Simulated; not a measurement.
# NH− (doublet): one geometry, many settings at distance N1–H2 = 1.118 Å

Aim: run NH− (doublet) at one geometry under a spread of methods and options, and see what each costs and gives.

Method: the settings change from run to run; program: unnamed code, Gaussian basis.

24 further runs of the same task are left out: 18 that didn't finish, 6 set aside as unsound or not needed.

## (1) What is computed

The geometry derives from a PBE0/def2-TZVPD stationary point (not a proven minimum). One bond is set to the value named and the two fragments are kept rigid.

2 atoms, charge -1, spin multiplicity 2.

Atoms are counted from 1 here; the program's logs count them from 0.

Bond lengths: N1–H2 1.118 Å.

Geometry (Å):

```xyz
2
charge -1, multiplicity 2
N     0.0000    0.0000    0.0000
H     0.0000    0.0000    1.1180
```

## (2) CASSCF(1,8)/def2-mTZVP

in.yaml

```yaml
crystal:
  periodic: [false, false, false]
  atoms:
    - {symbol: N, position_ang: [0.000000, 0.000000, 0.000000]}
    - {symbol: H, position_ang: [0.000000, 0.000000, 1.118000]}
basis:
  gaussian: {orbitals: def2-mTZVP}
total_charge: -1
magnetization: {spin_polarized: false, initial_magnetization: 1}
correlation: {active_space: {window: {electrons: 1, orbitals: 8}}}
output: {forces: true}
```

Command:

```sh
dft run in.yaml --threads 1 --pin off --events-out ev --progress --plain --max-ram 2393MiB
```

What it wrote:

```text
Functional definition: HF
  name "HF"
  cite "Fock, Z. Phys. 61, 126 (1930) doi:10.1007/BF01340294"
  parent pbe
  exchange = exact_x
  correlation = 0
190 factors; integrals over basis functions are off by at most 1.3e-3 eV
mean field evaluation 1: about -1492.7121 eV, gradient 1.9e1 eV
mean field evaluation 2: about -1492.7148 eV, gradient 1.9e1 eV
mean field evaluation 4: about -1493.8945 eV, gradient 1.5e0 eV
mean field evaluation 8: about -1493.9065 eV, gradient 4.9e-2 eV
mean field evaluation 16: about -1493.9065 eV, gradient 9.5e-5 eV
mean field -1493.90646973 eV, -54.9000501563 hartree, gradient 3.3e-6 eV, S^2 0.750000; 2 other end points of the search recorded, 0 dependent functions left out
reference -1493.90646973 eV, -54.9000501563 hartree; 5, 4 occupied and 17, 18 virtual orbitals, 190 factors
state -1493.90646973 eV, -54.9000501563 hartree
the calculation of the forces begins
Total energy: -1493.90646973 eV, -54.9000501563 hartree
Atom 0 at     0.000000     0.000000     0.000000 Å, force    -0.000000    -0.000000     2.232496 eV/Å
Atom 1 at     0.000000     0.000000     1.118000 Å, force     0.000000     0.000000    -2.232496 eV/Å
Dipole moment:     0.000000     0.000000     0.286799 e Å
```

It took 0.24 s on 1 thread of Arm Neoverse V1, shared host.

From the report: 8 determinants; active occupations 1.00, 0.00, 0.00, 0.00, 0.00, 0.00, 0.00, 0.00. 

## (3) CCSD(T) on UHF/cc-pVTZ-DK

in.yaml

```yaml
crystal:
  periodic: [false, false, false]
  atoms:
    - {symbol: N, position_ang: [0.000000, 0.000000, 0.000000]}
    - {symbol: H, position_ang: [0.000000, 0.000000, 1.118000]}
basis:
  gaussian: {orbitals: cc-pVTZ-DK}
total_charge: -1
magnetization: {spin_polarized: true, initial_magnetization: 1}
correlation: {method: ccsd_t, electrons: outside_noble_gas}
accuracy: high
scf: {omitted_lower_state_checks: [cluster_reference]}
output: {forces: true}
```

The command is unchanged.

What it wrote, cut to the lines that bear on the results:

```text
Functional definition: HF
  name "HF"
  cite "Fock, Z. Phys. 61, 126 (1930) doi:10.1007/BF01340294"
  parent pbe
[...]
593 factors; integrals over basis functions are off by at most 2.7e-9 eV
[...]
mean field -1494.61054055 eV, -54.9259242817 hartree, gradient 6.9e-8 eV, S^2 0.758647; 9 other end points of the search recorded, 0 dependent functions left out
1 core orbitals not correlated: weight in the atoms' cores, before any rotation towards them, 1.000 or more for the frozen orbitals, at most 0.000 for the correlated occupied ones
reference -1494.61054055 eV, -54.9259242817 hartree; 4, 3 occupied and 39, 40 virtual orbitals, 593 factors
second order -5.13573735 eV of doubles, -0.00000000 eV of singles
cycle   1  -5.39308330 eV  change   -2.6e-1 eV  update   4.1e-2
[...]
cycle  22  -5.54878360 eV  change   3.4e-10 eV  update  3.0e-10
perturbative correction -0.17277151 eV, -0.0063492359 hartree
[...]
Total energy: -1500.33209566 eV, -55.1361875538 hartree
Relativity: scalar
Atom 0 at     0.000000     0.000000     0.000000 Å, force     0.000000    -0.000000     1.695130 eV/Å
Atom 1 at     0.000000     0.000000     1.118000 Å, force    -0.000000     0.000000    -1.695130 eV/Å
Dipole moment:    -0.000000     0.000000     0.213743 e Å
Checks for a lower state left out: cluster_reference
```

Wall time 4 s (1 thread of Arm Neoverse V1, shared host).

From the report: ⟨S²⟩ of the determinant 0.759 (pure doublet: 0.75); correlation -5.7216 eV; T1 0.009; largest double amplitude 0.06.

## (4) CISD/def2-mTZVP

in.yaml

```yaml
crystal:
  periodic: [false, false, false]
  atoms:
    - {symbol: N, position_ang: [0.000000, 0.000000, 0.000000]}
    - {symbol: H, position_ang: [0.000000, 0.000000, 1.118000]}
basis:
  gaussian: {orbitals: def2-mTZVP}
total_charge: -1
magnetization: {spin_polarized: false, initial_magnetization: 1}
correlation: {active_space: {ras: {orbitals: [3, 1, 17], electrons: 7, max_holes: 2, max_particles: 2}, fixed_orbitals: true}}
scf: {lower_state_search: full}
output: {forces: true}
```

Launched as before.

What it wrote, cut to the lines that bear on the results:

```text
Functional definition: HF
  name "HF"
  cite "Fock, Z. Phys. 61, 126 (1930) doi:10.1007/BF01340294"
  parent pbe
[...]
190 factors; integrals over basis functions are off by at most 1.3e-3 eV
[...]
mean field -1493.90646973 eV, -54.9000501563 hartree, gradient 3.3e-6 eV, S^2 0.750000; 5 other end points of the search recorded, 0 dependent functions left out
reference -1493.90646973 eV, -54.9000501563 hartree; 5, 4 occupied and 17, 18 virtual orbitals, 190 factors
state -1498.37913514 eV, -55.0644175786 hartree
[...]
Total energy: -1498.37913514 eV, -55.0644175786 hartree
Atom 0 at     0.000000     0.000000     0.000000 Å, force     0.000000    -0.000000     1.645738 eV/Å
Atom 1 at     0.000000     0.000000     1.118000 Å, force    -0.000000     0.000000    -1.645738 eV/Å
Dipole moment:    -0.000000     0.000000     0.289204 e Å
```

Run time: 0.6 s. Hardware: 1 thread of Arm Neoverse V1, shared host.

From the report: 2,083 determinants.

## (5) MRCISD+Q(5,5)/cc-pVDZ

in.yaml

```yaml
crystal:
  periodic: [false, false, false]
  atoms:
    - {symbol: N, position_ang: [0.000000, 0.000000, 0.000000]}
    - {symbol: H, position_ang: [0.000000, 0.000000, 1.118000]}
basis:
  gaussian: {orbitals: cc-pVDZ}
total_charge: -1
magnetization: {spin_polarized: false, initial_magnetization: 1}
correlation: {method: fic_mrcisd_q, electrons: outside_noble_gas, active_space: {window: {electrons: 5, orbitals: 5}}}
```

The command is unchanged.

What it wrote, cut to the lines that bear on the results:

```text
Functional definition: HF
  name "HF"
  cite "Fock, Z. Phys. 61, 126 (1930) doi:10.1007/BF01340294"
  parent pbe
[...]
182 factors; integrals over basis functions are off by at most 8.5e-4 eV
[...]
mean field -1492.73138148 eV, -54.8568664599 hartree, gradient 1.4e-6 eV, S^2 0.750000; 2 other end points of the search recorded, 0 dependent functions left out
reference -1492.73138148 eV, -54.8568664599 hartree; 5, 4 occupied and 14, 15 virtual orbitals, 182 factors
state -1493.92553537 eV, -54.9007508056 hartree
contracted CI cycle   1: correlation 0.00000000 eV, 0.0000000000 hartree, residual 1.71e1 eV
contracted CI cycle   2: correlation -3.06169811 eV, -0.1125153304 hartree, residual 2.80e0 eV
contracted CI cycle   3: correlation -3.15401909 eV, -0.1159080638 hartree, residual 6.31e-1 eV
contracted CI cycle   4: correlation -3.15949528 eV, -0.1161093100 hartree, residual 1.98e-1 eV
contracted CI cycle   5: correlation -3.16007789 eV, -0.1161307205 hartree, residual 7.31e-2 eV
contracted CI cycle   6: correlation -3.16015317 eV, -0.1161334871 hartree, residual 2.76e-2 eV
contracted CI cycle   7: correlation -3.16016432 eV, -0.1161338968 hartree, residual 9.94e-3 eV
contracted CI cycle   8: correlation -3.16016583 eV, -0.1161339521 hartree, residual 3.30e-3 eV
contracted CI cycle   9: correlation -3.16016599 eV, -0.1161339582 hartree, residual 1.21e-3 eV
state -1493.92553537 eV, -54.9007508056 hartree; corrected -1497.20543706 eV, -55.0212849698 hartree
Total energy: -1497.20543706 eV, -55.0212849698 hartree
```

It took 0.45 s on 1 thread of Arm Neoverse V1, shared host.

From the report: 100 determinants; active occupations 1.98, 1.97, 1.00, 0.04, 0.01.

## (6) MRCISD+Q(1,7)/6-31G*

in.yaml

```yaml
crystal:
  periodic: [false, false, false]
  atoms:
    - {symbol: N, position_ang: [0.000000, 0.000000, 0.000000]}
    - {symbol: H, position_ang: [0.000000, 0.000000, 1.118000]}
basis:
  gaussian: {orbitals: "6-31G*"}
total_charge: -1
magnetization: {spin_polarized: false, initial_magnetization: 1}
correlation: {method: fic_mrcisd_q, electrons: outside_noble_gas, active_space: {window: {electrons: 1, orbitals: 7}}}
accuracy: high
```

Same command.

What it wrote, cut to the lines that bear on the results:

```text
Functional definition: HF
  name "HF"
  cite "Fock, Z. Phys. 61, 126 (1930) doi:10.1007/BF01340294"
  parent pbe
[...]
274 factors; integrals over basis functions are off by at most 2.0e-9 eV
[...]
mean field -1492.69100815 eV, -54.8553827671 hartree, gradient 1.1e-8 eV, S^2 0.750000; 2 other end points of the search recorded, 0 dependent functions left out
reference -1492.69100815 eV, -54.8553827671 hartree; 5, 4 occupied and 12, 13 virtual orbitals, 274 factors
state -1492.69100815 eV, -54.8553827671 hartree
contracted CI cycle   1: correlation 0.00000000 eV, 0.0000000000 hartree, residual 1.91e1 eV
contracted CI cycle   2: correlation -3.88248444 eV, -0.1426786716 hartree, residual 3.25e0 eV
contracted CI cycle   3: correlation -4.05661917 eV, -0.1490780049 hartree, residual 8.89e-1 eV
contracted CI cycle   4: correlation -4.06964099 eV, -0.1495565480 hartree, residual 2.53e-1 eV
contracted CI cycle   5: correlation -4.07067796 eV, -0.1495946557 hartree, residual 7.00e-2 eV
contracted CI cycle   6: correlation -4.07075849 eV, -0.1495976153 hartree, residual 1.86e-2 eV
contracted CI cycle   7: correlation -4.07076414 eV, -0.1495978230 hartree, residual 4.46e-3 eV
contracted CI cycle   8: correlation -4.07076448 eV, -0.1495978355 hartree, residual 1.08e-3 eV
contracted CI cycle   9: correlation -4.07076450 eV, -0.1495978363 hartree, residual 3.13e-4 eV
contracted CI cycle  10: correlation -4.07076451 eV, -0.1495978363 hartree, residual 8.04e-5 eV
contracted CI cycle  11: correlation -4.07076451 eV, -0.1495978363 hartree, residual 1.79e-5 eV
contracted CI cycle  12: correlation -4.07076451 eV, -0.1495978363 hartree, residual 4.86e-6 eV
contracted CI cycle  13: correlation -4.07076451 eV, -0.1495978363 hartree, residual 1.65e-6 eV
state -1492.69100815 eV, -54.8553827671 hartree; corrected -1496.98549039 eV, -55.0132020784 hartree
WARN: 6 active orbitals are nearly empty or full. The corrections depend on them more than the energy does, and are more stable in an active space without them
Total energy: -1496.98549039 eV, -55.0132020784 hartree
```

It took 0.99 s on 1 thread of Arm Neoverse V1, shared host.

From the report: 2 determinants; active occupations 1.00, 0.00, 0.00, 0.00, 0.00, 0.00, 0.00. The report marks this result as in doubt.

## (7) CCSD(T) on ROHF/cc-pVDZ

in.yaml

```yaml
crystal:
  periodic: [false, false, false]
  atoms:
    - {symbol: N, position_ang: [0.000000, 0.000000, 0.000000]}
    - {symbol: H, position_ang: [0.000000, 0.000000, 1.118000]}
basis:
  gaussian: {orbitals: cc-pVDZ}
total_charge: -1
magnetization: {spin_polarized: false, initial_magnetization: 1}
correlation: {method: ccsd_t, electrons: all}
accuracy: high
scf: {lower_state_search: off}
output: {forces: true}
```

Same command.

What it wrote, cut to the lines that bear on the results:

```text
Functional definition: HF
  name "HF"
  cite "Fock, Z. Phys. 61, 126 (1930) doi:10.1007/BF01340294"
  parent pbe
[...]
329 factors; integrals over basis functions are off by at most 3.1e-9 eV
[...]
mean field -1492.73140001 eV, -54.8568671408 hartree, gradient 4.4e-9 eV, S^2 0.750000; 0 other end points of the search recorded, 0 dependent functions left out
reference -1492.73140001 eV, -54.8568671408 hartree; 5, 4 occupied and 14, 15 virtual orbitals, 329 factors
second order -3.90536431 eV of doubles, -0.06613673 eV of singles
cycle   1  -4.30810955 eV  change   -3.4e-1 eV  update   3.6e-2
[...]
cycle  21  -4.43120538 eV  change   2.6e-10 eV  update  7.7e-10
perturbative correction -0.06536180 eV, -0.0024020018 hartree
[...]
Total energy: -1497.22796719 eV, -55.0221129367 hartree
Atom 0 at     0.000000     0.000000     0.000000 Å, force    -0.000000     0.000000     0.832283 eV/Å
Atom 1 at     0.000000     0.000000     1.118000 Å, force     0.000000    -0.000000    -0.832283 eV/Å
Dipole moment:    -0.000000    -0.000000     0.172944 e Å
Checks for a lower state left out: starts, cluster_reference, orbital_swaps, neighbouring_geometries, increment
```

It took 0.6 s on 1 thread of Arm Neoverse V1, shared host.

From the report: correlation -4.4966 eV; T1 0.011; largest double amplitude 0.06.

## (8) MRCISD+Q(relaxed)(1,8)/def2-mTZVP

in.yaml

```yaml
crystal:
  periodic: [false, false, false]
  atoms:
    - {symbol: N, position_ang: [0.000000, 0.000000, 0.000000]}
    - {symbol: H, position_ang: [0.000000, 0.000000, 1.118000]}
basis:
  gaussian: {orbitals: def2-mTZVP}
total_charge: -1
magnetization: {spin_polarized: false, initial_magnetization: 1}
correlation: {method: fic_mrcisd_q_relaxed, electrons: valence, active_space: {window: {electrons: 1, orbitals: 8}}}
accuracy: high
```

Same command.

What it wrote, cut to the lines that bear on the results:

```text
Functional definition: HF
  name "HF"
  cite "Fock, Z. Phys. 61, 126 (1930) doi:10.1007/BF01340294"
  parent pbe
[...]
326 factors; integrals over basis functions are off by at most 4.2e-9 eV
[...]
mean field -1493.90647084 eV, -54.9000501973 hartree, gradient 2.9e-8 eV, S^2 0.750000; 2 other end points of the search recorded, 0 dependent functions left out
reference -1493.90647084 eV, -54.9000501973 hartree; 5, 4 occupied and 17, 18 virtual orbitals, 326 factors
state -1493.90647084 eV, -54.9000501973 hartree
contracted CI cycle   1: correlation 0.00000000 eV, 0.0000000000 hartree, residual 2.03e1 eV
contracted CI cycle   2: correlation -4.22479631 eV, -0.1552584007 hartree, residual 3.60e0 eV
contracted CI cycle   3: correlation -4.43851434 eV, -0.1631123933 hartree, residual 1.23e0 eV
contracted CI cycle   4: correlation -4.46283907 eV, -0.1640063108 hartree, residual 4.09e-1 eV
[...]
contracted CI cycle   7: correlation -4.46598442 eV, -0.1641219004 hartree, residual 9.09e-3 eV
contracted CI cycle   8: correlation -4.46598569 eV, -0.1641219471 hartree, residual 2.24e-3 eV
contracted CI cycle   9: correlation -4.46598579 eV, -0.1641219506 hartree, residual 6.62e-4 eV
contracted CI cycle  10: correlation -4.46598580 eV, -0.1641219510 hartree, residual 2.30e-4 eV
contracted CI cycle  11: correlation -4.46598580 eV, -0.1641219510 hartree, residual 8.26e-5 eV
contracted CI cycle  12: correlation -4.46598580 eV, -0.1641219510 hartree, residual 3.15e-5 eV
contracted CI cycle  13: correlation -4.46598580 eV, -0.1641219510 hartree, residual 1.07e-5 eV
contracted CI cycle  14: correlation -4.46598580 eV, -0.1641219510 hartree, residual 3.61e-6 eV
contracted CI cycle  15: correlation -4.46598580 eV, -0.1641219510 hartree, residual 1.03e-6 eV
state -1493.90647084 eV, -54.9000501973 hartree; corrected -1498.65942754 eV, -55.0747181344 hartree
WARN: 7 active orbitals are nearly empty or full. The corrections depend on them more than the energy does, and are more stable in an active space without them
Total energy: -1498.65942754 eV, -55.0747181344 hartree
```

It took 1.8 s on 1 thread of Arm Neoverse V1, shared host.

From the report: 3 determinants; active occupations 1.00, 0.00, 0.00, 0.00, 0.00, 0.00, 0.00, 0.00. The report marks this result as in doubt.

## (9) NEVPT4(SD)(5,3)/STO-3G

in.yaml

```yaml
crystal:
  periodic: [false, false, false]
  atoms:
    - {symbol: N, position_ang: [0.000000, 0.000000, 0.000000]}
    - {symbol: H, position_ang: [0.000000, 0.000000, 1.118000]}
basis:
  gaussian: {orbitals: STO-3G}
total_charge: -1
magnetization: {spin_polarized: false, initial_magnetization: 1}
correlation: {method: fic_nevpt4_sd, electrons: all, active_space: {window: {electrons: 5, orbitals: 3}}}
scf: {lower_state_search: full}
```

The command is unchanged.

What it wrote, cut to the lines that bear on the results:

```text
Functional definition: HF
  name "HF"
  cite "Fock, Z. Phys. 61, 126 (1930) doi:10.1007/BF01340294"
  parent pbe
[...]
71 factors; integrals over basis functions are off by at most 1.0e-5 eV
[...]
mean field -1468.31206878 eV, -53.9594732700 hartree, gradient 1.9e-6 eV, S^2 0.750000; 5 other end points of the search recorded, 0 dependent functions left out
reference -1468.31206878 eV, -53.9594732700 hartree; 5, 4 occupied and 1, 2 virtual orbitals, 71 factors
state -1468.31206878 eV, -53.9594732700 hartree
state -1468.31206878 eV, -53.9594732700 hartree; corrected -1468.96244174 eV, -53.9833740355 hartree
WARN: 2 active orbitals are nearly empty or full. The corrections depend on them more than the energy does, and are more stable in an active space without them
Total energy: -1468.96244174 eV, -53.9833740355 hartree
```

It took 0.21 s on 1 thread of Arm Neoverse V1, shared host.

From the report: 2 determinants; active occupations 2.00, 2.00, 1.00. The report marks this result as in doubt.

## (10) CCSD on UHF/6-31++G**

in.yaml

```yaml
crystal:
  periodic: [false, false, false]
  atoms:
    - {symbol: N, position_ang: [0.000000, 0.000000, 0.000000]}
    - {symbol: H, position_ang: [0.000000, 0.000000, 1.118000]}
basis:
  gaussian: {orbitals: "6-31++G**"}
total_charge: -1
magnetization: {spin_polarized: true, initial_magnetization: 1}
correlation: {method: ccsd, electrons: all}
output: {forces: true}
```

The command is unchanged.

What it wrote, cut to the lines that bear on the results:

```text
Functional definition: HF
  name "HF"
  cite "Fock, Z. Phys. 61, 126 (1930) doi:10.1007/BF01340294"
  parent pbe
[...]
232 factors; integrals over basis functions are off by at most 1.1e-3 eV
[...]
a density is far from that of the atoms, so the factors are made again for it
241 factors; integrals over basis functions are off by at most 1.1e-3 eV
[...]
mean field -1494.27508011 eV, -54.9135963379 hartree, gradient 1.3e-6 eV, S^2 1.767696; 14 other end points of the search recorded, 0 dependent functions left out
determinant -1494.27508011 eV, -54.9135963379 hartree, with singles and doubles -1497.95251853 eV, -55.0487397074 hartree
determinant -1494.02767142 eV, -54.9045042365 hartree, with singles and doubles -1498.82750339 eV, -55.0808948077 hartree
determinant -1493.44267215 eV, -54.8830059099 hartree, with singles and doubles -1497.38660005 eV, -55.0279425866 hartree
determinant -1491.46569483 eV, -54.8103533331 hartree, with singles and doubles -1495.83930153 eV, -54.9710804148 hartree
determinant -1494.27508011 eV, -54.9135963379 hartree, with singles and doubles -1497.95526757 eV, -55.0488407325 hartree
determinant -1494.02767142 eV, -54.9045042365 hartree, with singles and doubles -1498.83055343 eV, -55.0810068948 hartree
reference -1494.02767142 eV, -54.9045042365 hartree; 5, 4 occupied and 20, 21 virtual orbitals, 241 factors
second order -4.39091721 eV of doubles, -0.00000000 eV of singles
cycle   1  -4.80287928 eV  change    2.7e-6 eV  update   3.6e-6
[...]
cycle   4  -4.80287506 eV  change   -1.1e-6 eV  update   4.0e-7
[...]
Total energy: -1498.83054649 eV, -55.0810066395 hartree
Atom 0 at     0.000000     0.000000     0.000000 Å, force    -0.000000    -0.000000     2.031457 eV/Å
Atom 1 at     0.000000     0.000000     1.118000 Å, force     0.000000     0.000000    -2.031457 eV/Å
Dipole moment:    -0.000000    -0.000000     0.343841 e Å
```

It took 1.7 s on 1 thread of Arm Neoverse V1, shared host.

From the report: ⟨S²⟩ of the determinant 0.781 (pure doublet: 0.75); correlation -4.8029 eV; T1 0.022; largest double amplitude 0.08.

## (11) All runs side by side

 † marks a result that the program doubts.

```tsv
level	correlated	functions	energy (eV)	time
CASSCF(1,8)/def2-mTZVP		22	-1493.9065	0.24 s
CCSD(T) on UHF/cc-pVTZ-DK	outside noble gas	44	-1500.3321	4 s
CISD/def2-mTZVP	valence	22	-1498.3791	0.6 s
MRCISD+Q(5,5)/cc-pVDZ	outside noble gas	19	-1497.2054	0.45 s
MRCISD+Q(1,7)/6-31G* †	outside noble gas	17	-1496.9855	0.99 s
CCSD(T) on ROHF/cc-pVDZ	all	19	-1497.2280	0.6 s
MRCISD+Q(relaxed)(1,8)/def2-mTZVP †	valence	22	-1498.6594	1.8 s
NEVPT4(SD)(5,3)/STO-3G †	all	6	-1468.9624	0.21 s
CCSD on UHF/6-31++G**	all	25	-1498.8305	1.7 s
```

## (12) What came out

| quantity | value |
| --- | --- |
| runs | 9 |
| quickest | NEVPT4(SD)(5,3)/STO-3G †, 0.21 s |
| slowest | CCSD(T) on UHF/cc-pVTZ-DK, 4 s |

**Reading.** Total energies in different bases, with other cores or another treatment of relativity can't be set against each other. CCSD(T) on UHF/cc-pVTZ-DK took 19 times as long as NEVPT4(SD)(5,3)/STO-3G †; the jobs differ in more than the method.
